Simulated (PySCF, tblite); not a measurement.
# HC≡CCH2F (C₃H₃F): infrared bands, NMR shifts and spin-spin couplings

Wanted: the infrared bands, NMR shifts and spin-spin couplings of HC≡CCH2F (C₃H₃F) (`C#CCF`), by calculation.

Programs: tblite 0.8.0 and PySCF 2.14.0, with density-fitted response routines of our own. Each step states its level of theory. These are calculated values for one molecule in the gas phase, unless marked as measured. Atoms are numbered from 0 throughout.

## Step 1: The starting structure

7 atoms, charge 0, multiplicity 1; geometry from: GFN2-xTB.

Bonds of the start (Å): C0–C1 1.20, C1–C2 1.45, C2–F3 1.38, C0–H4 1.05, C2–H5 1.10, C2–H6 1.10.

## Step 2: Vibrational analysis with GFN2-xTB

The job: settings as JSON, then the geometry in Å.

```
{"job": {"kind": "ir", "xc": "GFN2-xTB", "basis": "xTB"}, "charge": 0, "multiplicity": 1}
C      1.706002     0.163405     0.029481
C      0.522277    -0.008661     0.009916
C     -0.919231    -0.153102    -0.017582
F     -1.540567     1.072439    -0.111069
H      2.746848     0.292854     0.047472
H     -1.233256    -0.737972    -0.891298
H     -1.278740    -0.624059     0.906004
```

**Question.** This job is followed by: GIAO PBE0/pcSseg-1 NMR shielding, non-relativistic, gas phase; B3LYP/pcJ-1 indirect spin-spin coupling, non-relativistic, gas phase. Predict these results of the whole session: strongest single infrared mode (GFN2-xTB); zero-point energy (GFN2-xTB); 13C shifts against TMS (PBE0/pcSseg-1); 1H shifts against TMS (PBE0/pcSseg-1, means over atoms taken as alike); 19F shifts against CFCl3 (PBE0/pcSseg-1); largest coupling of the table (B3LYP/pcJ-1).

As calculated:

```
                                                              quantity                    value
                             strongest single infrared mode (GFN2-xTB)     1033 cm⁻¹, 72 km/mol
                                          zero-point energy (GFN2-xTB)            29.6 kcal/mol
                                13C shifts against TMS (PBE0/pcSseg-1)     86.4, 83.1, 73.4 ppm
1H shifts against TMS (PBE0/pcSseg-1, means over atoms taken as alike)           5.32, 2.19 ppm
                              19F shifts against CFCl3 (PBE0/pcSseg-1)               -250.4 ppm
                              measured, and computed on the same scale  F3 δ -217.5, -250.4 ppm
                           largest coupling of the table (B3LYP/pcJ-1)  1J(C,H) C0–H4, 266.5 Hz
```

In words: No mode is imaginary among the 15: a minimum at this level. The strongest single mode, at 1033 cm⁻¹, moves mainly C2. Unscaled tight-binding wavenumbers are off by several per cent, some by more. Its intensities can rank the bands wrongly. The most deshielded hydrogen is H5, H6 (mean) (hydrogen on a propargylic sp3 CH2 bonded to F), at 5.32 ppm: its carbon carries F, which withdraws density. At PBE0/pcSseg-1: The largest span, 293 ppm, is at C1, where the paramagnetic term is -163 ppm. The one measured 19F shift is missed by -32.9 ppm (computed less measured, unscaled). Vibration, temperature and solvent are missing from the calculation, so part of the miss against the measured shifts is not the functional's. In the run at B3LYP/pcJ-1, the largest coupling of the table is C0–H4, 266.5 Hz, of which the Fermi-contact term gives 266.7 Hz.

**Sources of the measured values.**

From G. Saielli, R. Bini, A. Bagno, Computational 19F NMR. 2. Organic compounds, RSC Adv. 2014, ESI (exp. from Berger-Braun-Kalinowski 1994 and Everett 1995): 19F shift of F3 against CFCl3 (phase not stated) -217.5 ppm.

Wall times with 7 atoms in the input, where recorded: PBE0/pcSseg-1 NMR shielding, 3.8 s; B3LYP/pcJ-1 indirect spin-spin coupling, 9.4 s. They ran on one thread (processor not recorded). Each time covers all that its run computed.
